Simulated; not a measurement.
# C₂H₆ (SMILES CC): a relaxed scan of the bond length C1–H4

How does the energy rise as the bond length C1–H4 leaves its equilibrium value, and do density functionals follow CCSD(T)? At each value the rest of the molecule is relaxed at PBE0-D4 with the distance held.

The runs use an electronic-structure code, Gaussian basis; single points in def2-TZVPP.

Levels: PBE-D4, r2SCAN-D4, PBE0-D4, B3LYP-D4, wB97M-V, Hartree-Fock, MP2, CCSD, CCSD(T). The scan takes 0.940, 0.972, 1.019, 1.074, 1.135, 1.201, 1.270, 1.344, 1.420 Å.

Correlated methods freeze the cores. B3LYP uses VWN-RPA correlation.

33 further runs of the same task are left out: 33 set aside as unsound or not needed.

**1. Where the work starts**

The minimum, relaxed at PBE0-D4: 8 atoms, charge 0, spin multiplicity 1.

Atoms are counted from 1 here; the program's logs count them from 0.

Bond lengths: C1–C2 1.519 Å, C1–H3 1.093 Å, C1–H4 1.093 Å, C1–H5 1.093 Å, C2–H6 1.093 Å, C2–H7 1.093 Å, C2–H8 1.093 Å. Angles: C2–C1–H3 111.4°, C2–C1–H4 111.4°, C2–C1–H5 111.4°, H3–C1–H4 107.5°, H3–C1–H5 107.5°, H4–C1–H5 107.5°, C1–C2–H6 111.4°, C1–C2–H7 111.4°, C1–C2–H8 111.4°, H6–C2–H7 107.5°, H6–C2–H8 107.5°, H7–C2–H8 107.5°.

As a file:

```xyz
8
charge 0, multiplicity 1
C    -0.3268    0.1322   -0.6725
C     0.3268   -0.1322    0.6725
H     0.0705   -0.5296   -1.4459
H    -1.4071   -0.0257   -0.6290
H    -0.1586    1.1602   -1.0024
H    -0.0704    0.5296    1.4459
H     1.4071    0.0256    0.6289
H     0.1585   -1.1601    1.0025
```

Energies of the minimum (eV), from earlier single points: PBE-D4 -2169.71094, r2SCAN-D4 -2171.49164, PBE0-D4 -2170.22409, B3LYP-D4 -2173.38729, wB97M-V -2171.32198, CCSD(T) -2168.07918.

At the minimum the bond length C1–H4 is 1.093 Å.

**2. C1–H4 = 0.940 Å**

relax/in.yaml reads:

```yaml
crystal:
  periodic: [false, false, false]
  atoms:
    - {symbol: C, position_ang: [-0.326768, 0.132190, -0.672504]}
    - {symbol: C, position_ang: [0.326766, -0.132188, 0.672507]}
    - {symbol: H, position_ang: [0.070462, -0.529575, -1.445884]}
    - {symbol: H, position_ang: [-1.256148, -0.003641, -0.635040]}
    - {symbol: H, position_ang: [-0.158626, 1.160154, -1.002443]}
    - {symbol: H, position_ang: [-0.070402, 0.529638, 1.445868]}
    - {symbol: H, position_ang: [1.407064, 0.025616, 0.628938]}
    - {symbol: H, position_ang: [0.158549, -1.160127, 1.002486]}
basis:
  gaussian: {orbitals: def2-TZVP}
hamiltonian: {xc: pbe0, dispersion: d4}
relax: {f_tol: 0.005, max_steps: 200, constraints: [{distance: [0, 3]}]}
```

The command line of these runs was not kept.

The runs that follow: C1–H4 = 0.972 Å; C1–H4 = 1.019 Å; C1–H4 = 1.074 Å; C1–H4 = 1.135 Å; C1–H4 = 1.201 Å; C1–H4 = 1.270 Å; C1–H4 = 1.344 Å; C1–H4 = 1.420 Å.

**Question.** What will these runs give? Wanted: highest point, CCSD(T); lowest point, CCSD(T); minimum along the scan, CCSD(T); RMS deviation from CCSD(T); largest T1 diagnostic.

**Answer**, as computed:

| quantity | value |
| --- | --- |
| highest point, CCSD(T) | 22.4 kcal/mol at 1.420 Å |
| lowest point, CCSD(T) | 0.0 kcal/mol at 1.093 Å |
| minimum along the scan, CCSD(T) | 1.091 Å |
| curvature there | 33.0 eV/Å² |
| RMS deviation from CCSD(T) | PBE-D4 0.9, r2SCAN-D4 0.1, PBE0-D4 0.1, B3LYP-D4 0.2, wB97M-V 0.3, Hartree-Fock 1.4, MP2 0.7, CCSD 0.2 kcal/mol |
| largest T1 diagnostic | 0.010 |

In words: A polynomial through the near points puts the CCSD(T) minimum 0.002 Å below the PBE0-D4 value. It is steeper on the short side than on the long one. Curvature against CCSD(T): PBE-D4 -5 %, Hartree-Fock +7 %. r2SCAN-D4 follows the CCSD(T) curve best and Hartree-Fock worst.

**Sources of the measured values.**

Gas-phase NMR on pure $^{13}$C-enriched ethane at room temperature, extrapolated to zero density, gives absolute isotropic shieldings for $^{13}$C$_2$H$_6$ of $180.775 \pm 0.002$ ppm for carbon and $29.889 \pm 0.002$ ppm for hydrogen [1]. Both rest on adopted shieldings of liquid TMS, $186.37$ and $32.815$ ppm [1], so the absolute carbon scale is less certain than the quoted error suggests. The spin–spin couplings are $^1J(\mathrm{C,H}) = 124.98 \pm 0.03$ Hz, $^1J(\mathrm{C,C}) = 35.00 \pm 0.02$ Hz, $^2J(\mathrm{C,H}) = -4.79 \pm 0.02$ Hz and $^3J(\mathrm{H,H}) = 8.08 \pm 0.02$ Hz [1]. The last is an average over internal rotation, to be compared with a weighted mean of gauche and trans couplings. Earlier measurements quoted in the same paper differ from these couplings by up to about $0.6$ Hz [1].

The infrared bands come from ethane formed within ices, not from the gas. The CH$_3$ rock lies at $822$ cm$^{-1}$ in a UV-irradiated CH$_3$OH:CH$_4$ ice at 30 K [2]. In an ice grown from C$_2$H$_2$, CO and H on gold at 10 K, bands at $1371$ and $2882$ cm$^{-1}$ are assigned to $\nu_6$ and $\nu_5$ [3]. Ethane produced from acetic acid in xenon at 10 K absorbs at $2880$ and $2973$ cm$^{-1}$ [4]; the lower band agrees with the $\nu_5$ position to $2$ cm$^{-1}$. Against a static calculation at the equilibrium geometry, vibrational averaging lowers both shieldings, while the C–H stretching bands fall roughly $100$ cm$^{-1}$ or more below harmonic values, mostly through anharmonicity and only by about $10$ cm$^{-1}$ through the surroundings.

Sources

[1] "Gas-Phase Studies of NMR Shielding and Indirect Spin–Spin Coupling in 13C-Enriched Ethane and Ethylene" (2024, doi:10.3390/molecules29184460)
[2] "Formation rates of complex organics in UV irradiated CH3OH-rich ices I: Experiments" (2009, arXiv:0908.1169)
[3] "Formation of interstellar propanal and 1-propanol ice: a pathway involving solid-state CO hydrogenation" (2019, arXiv:1905.07801)
[4] "UV-photoprocessing of acetic acid (CH3COOH)-bearing interstellar ice analogs" (2023, arXiv:2312.01845)

Time and hardware: 220 timed runs behind this (inputs of 8 atoms) needed 1.5 to 14 s of wall time each (median 3.1 s), on 2 threads (processor not recorded). The program was a development build.
